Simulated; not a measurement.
According to PBE in a plane-wave PAW code, TiRh in the L1₀ or tetragonal B2 structure (P4/mmm) relaxes to a = 2.966 Å, c = 3.407 Å. Its formation energy from the elements is -0.74 eV/atom, with no fitted shifts.

Electronic character: metallic (no gap).

The bulk modulus is 189 GPa.

Measured, for comparison: ΔH_f (eV/atom) -0.77 [room temperature; 298 K; as given in Amanda Wang, Ryan Kingsbury, Matthew McDermott et al., Scientific Reports (2021), doi:10.1038/s41598-021-94550-5] against -0.74. The calculation is for a static lattice.

The workflow started from an entry of the Crystallography Open Database (COD). Whether it is the stable phase at ambient conditions was not checked. Symmetry was held in the PBE relaxation; its stability against distortions is not shown here. No spin polarisation was allowed. Axis ratios of metals converge slowly with the k-mesh, so a and c are less sure than the volume. The references are the lowest solids computed at this level, not always the standard phases. Scalar-relativistic: spin–orbit coupling is off unless named, which matters more the heavier the elements.

Potentials: the later of the program's two PAW sets.
